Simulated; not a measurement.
In r²SCAN+D4 (plane waves, PAW), TiSe2 in the CdI2 type structure (P-3m1) relaxes to a = 3.547 Å, c = 6.150 Å. Ti has 6 nearest neighbours from 2.55 Å (octahedral); Se has 3 nearest neighbours from 2.55 Å (trigonal pyramidal). Against the elements it lies at -1.31 eV/atom, with no fitted shifts.

Electronic character: metallic (no gap). Gap from r²SCAN+D4 with spin–orbit coupling: none (metallic).

An equation-of-state fit gives a bulk modulus of 26.0 GPa. The relaxed-ion elastic constants in GPa are C11 = 116, C12 = 25.5, C13 = 11.1, C14 = -3.3, C33 = 30.2, C44 = 11.2. The elastic constants imply a Debye temperature near 246 K. The highest mode at Γ lies at 303 cm⁻¹. Bader charges are Ti +1.71, Se -0.86 e.

Measured, for comparison: a (Å) 3.536 [temperature not stated; as given in Torbjörn Björkman, The Journal of Chemical Physics (2014), arXiv:1406.2436] against 3.547; c (Å) 5.996 [temperature not stated; as given in Torbjörn Björkman, The Journal of Chemical Physics (2014), arXiv:1406.2436] against 6.150; C33 (GPa) 39.0 [temperature not stated; sources disagree; as given in T Björkman, A Gulans, A V Krasheninnikov et al., Journal of Physics Condensed Matter (2012), arXiv:1206.3542] against 30.2. The calculation is for a static lattice.

The cell was relaxed with r²SCAN+D4 under the symmetry of its start; of distortions, only those at the zone centre were tested. No spin polarisation was allowed. As this level gives no gap, shear constants depend on the k-mesh and smearing (Fermi–Dirac, 0.1 eV here). As this level gives no gap, phonon frequencies hold no LO–TO term and depend on the k-mesh and smearing (Fermi–Dirac, 0.1 eV here). The references are the lowest solids computed at this level, not always the standard phases. Spin–orbit coupling is left out wherever it is not named.

Potentials: the later of the program's two PAW sets.
